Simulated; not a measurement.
# CH₂Al (quartet): wave-function methods side by side, 6-31G, part 2 of 2

Gaussian basis; 6-31G, core rule «outside noble gas», up to 6 orbitals frozen. Earlier steps stand in the parts before.

## Step 8: CCSDT(Q) on UHF

in.yaml reads:

```yaml
crystal:
  periodic: [false, false, false]
  atoms:
    - {symbol: Al, position_ang: [0.000000, 0.000000, 0.695038]}
    - {symbol: C, position_ang: [0.000000, 0.000000, -1.252764]}
    - {symbol: H, position_ang: [0.000000, 0.916303, -1.838714]}
    - {symbol: H, position_ang: [0.000000, -0.916304, -1.838714]}
basis:
  gaussian: {orbitals: 6-31G}
magnetization: {spin_polarized: true, initial_magnetization: 3}
correlation: {method: ccsdt_q, electrons: outside_noble_gas}
```

Run with:

```bash
dft run in.yaml --threads 1 --pin off --events-out ev --progress --plain --max-ram 2393MiB
```

Standard output (excerpt; [...] marks lines left out):

```text
Functional definition: HF
  name "HF"
  cite "Fock, Z. Phys. 61, 126 (1930) doi:10.1007/BF01340294"
  parent pbe
[...]
566 factors; integrals over basis functions are off by at most 1.8e-7 eV
[...]
mean field -7640.81068884 eV, -280.7946136874 hartree, gradient 7.2e-6 eV, S^2 3.761831; 7 other end points of the search recorded, 0 dependent functions left out
determinant -7640.81068884 eV, -280.7946136874 hartree, with singles and doubles -7643.71425476 eV, -280.9013177667 hartree
determinant -7640.31887992 eV, -280.7765400431 hartree, with singles and doubles -7643.10450973 eV, -280.8789100503 hartree
determinant -7637.32719101 eV, -280.6665975031 hartree, with singles and doubles -7640.46198620 eV, -280.7817991016 hartree
6 core orbitals not correlated: weight in the atoms' cores, before any rotation towards them, 1.000 or more for the frozen orbitals, at most 0.000 for the correlated occupied ones
reference -7640.81068884 eV, -280.7946136874 hartree; 6, 3 occupied and 14, 17 virtual orbitals, 566 factors
second order -2.34743700 eV of doubles, -0.00000000 eV of singles
cycle   1  -2.68918357 eV  change   -3.4e-1 eV  update   6.2e-2
[...]
cycle  15  -2.97777049 eV  change    1.7e-7 eV  update   4.4e-7
perturbative correction -0.00482669 eV, -0.0001773777 hartree
Total energy: -7643.79328602 eV, -280.9042221122 hartree
```

Run time: 2.7 s. Hardware: 1 thread of Arm Neoverse V2, shared host.

From the report: ⟨S²⟩ of the determinant 3.762 (pure quartet: 3.75); correlation -2.9826 eV; T1 0.021; largest double amplitude 0.05.

## Step 9: CISDTQ

in.yaml: that of step 8 with these lines changed.

```diff
@@ -9,3 +9,3 @@
   gaussian: {orbitals: 6-31G}
-magnetization: {spin_polarized: true, initial_magnetization: 3}
-correlation: {method: ccsdt_q, electrons: outside_noble_gas}
+magnetization: {spin_polarized: false, initial_magnetization: 3}
+correlation: {active_space: {ras: {orbitals: [3, 3, 14], electrons: 9, max_holes: 4, max_particles: 4}, fixed_orbitals: true}}
```

Same command.

Standard output:

```text
Functional definition: HF
  name "HF"
  cite "Fock, Z. Phys. 61, 126 (1930) doi:10.1007/BF01340294"
  parent pbe
  exchange = exact_x
  correlation = 0
329 factors; integrals over basis functions are off by at most 2.7e-4 eV
mean field evaluation 1: about -7639.7898 eV, gradient 1.0e1 eV
mean field evaluation 2: about -7639.7907 eV, gradient 1.0e1 eV
mean field evaluation 4: about -7640.6865 eV, gradient 1.6e0 eV
mean field evaluation 8: about -7640.7333 eV, gradient 1.7e-3 eV
mean field evaluation 16: about -7640.2097 eV, gradient 3.0e-3 eV
mean field evaluation 32: about -7640.4563 eV, gradient 1.4e0 eV
mean field -7640.73327910 eV, -280.7917689318 hartree, gradient 1.8e-6 eV, S^2 3.750000; 6 other end points of the search recorded, 0 dependent functions left out
reference -7640.73327910 eV, -280.7917689318 hartree; 12, 9 occupied and 14, 17 virtual orbitals, 329 factors
state -7643.78741570 eV, -280.9040063819 hartree
Total energy: -7643.78741570 eV, -280.9040063819 hartree
```

Wall time 21 s (1 thread of Arm Neoverse V2, shared host).

From the report: 705,655 determinants.

## Step 10: CASSCF and MRCISD+Q, 9 electrons in 10 orbitals

in.yaml: that of step 9 with these lines changed.

```diff
@@ -10,2 +10,2 @@
 magnetization: {spin_polarized: false, initial_magnetization: 3}
-correlation: {active_space: {ras: {orbitals: [3, 3, 14], electrons: 9, max_holes: 4, max_particles: 4}, fixed_orbitals: true}}
+correlation: {method: fic_mrcisd_q, electrons: outside_noble_gas, active_space: {window: {electrons: 9, orbitals: 10}, shells: [{species: Al, l: s, shell: 3}, {species: Al, l: p, shell: 3}, {species: C, l: s, shell: 2}, {species: C, l: p, shell: 2}, {species: H, l: s, shell: 1}]}}
```

Launched as before.

Standard output (excerpt; [...] marks lines left out):

```text
Functional definition: HF
  name "HF"
  cite "Fock, Z. Phys. 61, 126 (1930) doi:10.1007/BF01340294"
  parent pbe
[...]
566 factors; integrals over basis functions are off by at most 1.8e-7 eV
[...]
mean field -7640.73335930 eV, -280.7917718791 hartree, gradient 2.1e-6 eV, S^2 3.750000; 6 other end points of the search recorded, 0 dependent functions left out
reference -7640.73335930 eV, -280.7917718791 hartree; 12, 9 occupied and 14, 17 virtual orbitals, 566 factors
state -7642.88312009 eV, -280.8707741309 hartree
contracted CI cycle   1: correlation 0.00000000 eV, 0.0000000000 hartree, residual 6.57e0 eV
contracted CI cycle   2: correlation -0.82096553 eV, -0.0301699267 hartree, residual 1.48e0 eV
contracted CI cycle   3: correlation -0.86339459 eV, -0.0317291661 hartree, residual 3.35e-1 eV
contracted CI cycle   4: correlation -0.86578418 eV, -0.0318169817 hartree, residual 1.01e-1 eV
contracted CI cycle   5: correlation -0.86598544 eV, -0.0318243779 hartree, residual 2.93e-2 eV
contracted CI cycle   6: correlation -0.86600263 eV, -0.0318250096 hartree, residual 8.34e-3 eV
contracted CI cycle   7: correlation -0.86600391 eV, -0.0318250566 hartree, residual 2.44e-3 eV
contracted CI cycle   8: correlation -0.86600402 eV, -0.0318250608 hartree, residual 7.66e-4 eV
state -7642.88312009 eV, -280.8707741309 hartree; corrected -7643.76767069 eV, -280.9032807660 hartree
Total energy: -7643.76767069 eV, -280.9032807660 hartree
Checks for a lower state left out: starts, orbital_swaps
```

Run time: 5.5 s. Hardware: 1 thread of Arm Neoverse V2, shared host; peak memory 0.51 GiB.

From the report: 6,356 determinants; active occupations 1.98, 1.97, 1.97, 1.00, 1.00, 0.99, 0.02, 0.02, 0.02, 0.01.

## Step 11: CASSCF and NEVPT2, 9 electrons in 10 orbitals

in.yaml reads:

```yaml
crystal:
  periodic: [false, false, false]
  atoms:
    - {symbol: Al, position_ang: [0.000000, 0.000000, 0.695038]}
    - {symbol: C, position_ang: [0.000000, 0.000000, -1.252764]}
    - {symbol: H, position_ang: [0.000000, 0.916303, -1.838714]}
    - {symbol: H, position_ang: [0.000000, -0.916304, -1.838714]}
basis:
  gaussian: {orbitals: 6-31G}
magnetization: {spin_polarized: false, initial_magnetization: 3}
correlation: {method: sc_nevpt2, electrons: outside_noble_gas, active_space: {window: {electrons: 9, orbitals: 10}, shells: [{species: Al, l: s, shell: 3}, {species: Al, l: p, shell: 3}, {species: C, l: s, shell: 2}, {species: C, l: p, shell: 2}, {species: H, l: s, shell: 1}]}}
```

Same command.

Standard output:

```text
Functional definition: HF
  name "HF"
  cite "Fock, Z. Phys. 61, 126 (1930) doi:10.1007/BF01340294"
  parent pbe
  exchange = exact_x
  correlation = 0
566 factors; integrals over basis functions are off by at most 1.8e-7 eV
mean field evaluation 1: about -7639.7897 eV, gradient 1.0e1 eV
mean field evaluation 2: about -7639.7907 eV, gradient 1.0e1 eV
mean field evaluation 4: about -7640.6864 eV, gradient 1.6e0 eV
mean field evaluation 8: about -7640.7334 eV, gradient 1.7e-3 eV
mean field evaluation 16: about -7640.2097 eV, gradient 3.0e-3 eV
mean field evaluation 32: about -7640.4564 eV, gradient 1.4e0 eV
mean field -7640.73335930 eV, -280.7917718791 hartree, gradient 2.1e-6 eV, S^2 3.750000; 6 other end points of the search recorded, 0 dependent functions left out
reference -7640.73335930 eV, -280.7917718791 hartree; 12, 9 occupied and 14, 17 virtual orbitals, 566 factors
state -7642.88312009 eV, -280.8707741309 hartree
state -7642.88312009 eV, -280.8707741309 hartree; corrected -7643.52005126 eV, -280.8941809197 hartree
Total energy: -7643.52005126 eV, -280.8941809197 hartree
Checks for a lower state left out: starts, orbital_swaps
```

It took 2.9 s on 1 thread of Arm Neoverse V2, shared host.

From the report: 6,356 determinants; active occupations 1.98, 1.97, 1.97, 1.00, 1.00, 0.99, 0.02, 0.02, 0.02, 0.01.

## Step 12: Full CI

in.yaml reads:

```yaml
crystal:
  periodic: [false, false, false]
  atoms:
    - {symbol: Al, position_ang: [0.000000, 0.000000, 0.695038]}
    - {symbol: C, position_ang: [0.000000, 0.000000, -1.252764]}
    - {symbol: H, position_ang: [0.000000, 0.916303, -1.838714]}
    - {symbol: H, position_ang: [0.000000, -0.916304, -1.838714]}
basis:
  gaussian: {orbitals: 6-31G}
magnetization: {spin_polarized: false, initial_magnetization: 3}
correlation: {method: fci, electrons: outside_noble_gas}
```

The command is unchanged.

Standard output (excerpt; [...] marks lines left out):

```text
Functional definition: HF
  name "HF"
  cite "Fock, Z. Phys. 61, 126 (1930) doi:10.1007/BF01340294"
  parent pbe
[...]
566 factors; integrals over basis functions are off by at most 1.8e-7 eV
[...]
mean field -7640.73335930 eV, -280.7917718791 hartree, gradient 2.1e-6 eV, S^2 3.750000; 6 other end points of the search recorded, 0 dependent functions left out
[...]
determinant -7640.73335930 eV, -280.7917718791 hartree, with singles and doubles -7643.71078715 eV, -280.9011903347 hartree
determinant -7640.19276091 eV, -280.7719052548 hartree, with singles and doubles -7643.10125411 eV, -280.8787904083 hartree
6 core orbitals not correlated: weight in the atoms' cores, before any rotation towards them, 1.000 or more for the frozen orbitals, at most 0.000 for the correlated occupied ones
reference -7640.73335930 eV, -280.7917718791 hartree; 6, 3 occupied and 14, 17 virtual orbitals, 566 factors
state -7643.79272340 eV, -280.9042014363 hartree
Total energy: -7643.79272340 eV, -280.9042014363 hartree
```

Wall time 1.9 min (1 thread of Arm Neoverse V2, shared host); peak memory 1.2 GiB.

From the report: 11,075,136 determinants, symmetry A2.

## Step 13: Natural occupations

Natural occupations of the FCI state about the gap (report; correlated orbitals 1 to 10): 1.974, 1.966, 1.950, 0.997, 0.996, 0.986, 0.028, 0.025, 0.024, 0.024. The count of effectively unpaired electrons, Σ n²(2 − n)², is 3.03; a single determinant of this spin has 3.

## Step 14: All levels against the top one

The yardstick is full CI for this spin, exact in this basis with these frozen cores. Rows without a time come out of other runs: HF, MP2 and CCSD of CCSD(T), CCSDT of CCSDT(Q), CASSCF and MRCISD of the multireference runs. The times of RCCSD(T), UCCSD(T) include forces.

Differences are taken before rounding.

| method | energy from the lowest RHF (kcal/mol) | from FCI (kcal/mol) | time |
| --- | --- | --- | --- |
| RHF | 0.00 | +70.55 |  |
| UHF | -1.78 | +68.77 |  |
| RMP2 | -55.75 | +14.80 |  |
| UMP2 | -55.92 | +14.64 |  |
| CISD | -65.93 | +4.63 | 0.81 s |
| RCCSD | -68.67 | +1.88 |  |
| UCCSD | -68.74 | +1.81 |  |
| RCCSD(T) | -70.12 | +0.43 | 0.84 s |
| UCCSD(T) | -70.13 | +0.42 | 0.81 s |
| BCCD(T) | -70.08 | +0.48 | 0.69 s |
| RCCSDT | -70.44 | +0.11 |  |
| UCCSDT | -70.45 | +0.10 |  |
| CISDTQ | -70.43 | +0.12 | 21 s |
| RCCSDT(Q) | -70.55 | +0.01 | 3 s |
| UCCSDT(Q) | -70.57 | -0.01 | 2.7 s |
| CASSCF valence | -49.58 | +20.98 |  |
| NEVPT2 valence | -64.26 | +6.29 | 2.9 s |
| MRCISD valence | -69.55 | +1.01 |  |
| MRCISD+Q valence | -69.97 | +0.58 | 5.5 s |
| FCI | -70.55 | 0 | 1.9 min |

Among the levels timed on like hardware and quicker than the yardstick, those that no quicker one beats, quickest first: BCCD(T) (0.69 s, +0.48 kcal/mol); UCCSD(T) (0.81 s, +0.42 kcal/mol); UCCSDT(Q) (2.7 s, -0.01 kcal/mol); RCCSDT(Q) (3 s, +0.01 kcal/mol).

With the free atoms at the same levels and basis (separate runs), the atomisation energy is 8.406 eV at FCI, 8.393 eV at RCCSD(T), 8.392 eV at UCCSD(T), 7.191 eV at RHF.

## Step 15: Results

What follows sums up all 2 parts.

| quantity | value |
| --- | --- |
| FCI below the RHF energy | -3.0594 eV |
| RMP2 from FCI | +14.80 kcal/mol |
| UMP2 from FCI | +14.64 kcal/mol |
| RCCSD from FCI | +1.88 kcal/mol |
| RCCSD(T) from FCI | +0.43 kcal/mol |
| UCCSD(T) from FCI | +0.42 kcal/mol |
| RCCSDT(Q) from FCI | +0.01 kcal/mol |
| UCCSDT(Q) from FCI | -0.01 kcal/mol |
| NEVPT2 valence from FCI | +6.29 kcal/mol |
| MRCISD+Q valence from FCI | +0.58 kcal/mol |
| levels within 1 kcal/mol (43 meV) | RCCSD(T), UCCSD(T), BCCD(T), RCCSDT, UCCSDT, CISDTQ, RCCSDT(Q), UCCSDT(Q), MRCISD+Q valence |
| T1 diagnostic | 0.025 |
| effectively unpaired electrons | 3.03 |

In words: RCCSD(T) misses by +0.43 kcal/mol, 0.6 % of the correlation energy. One determinant dominates. Of the multireference levels listed MRCISD+Q valence comes nearest in total energy (+0.58 kcal/mol), which doesn't show that its space is the better one. These misses are within one basis, not against nature; the frozen cores of restricted and unrestricted runs differ, which can shift their rows.

For cost: RCCSDT(Q) gets within 0.01 kcal/mol in 3 s, where FCI took 1.9 min; the quickest level in the cost chart, BCCD(T), takes 0.69 s and misses by 0.48 kcal/mol.
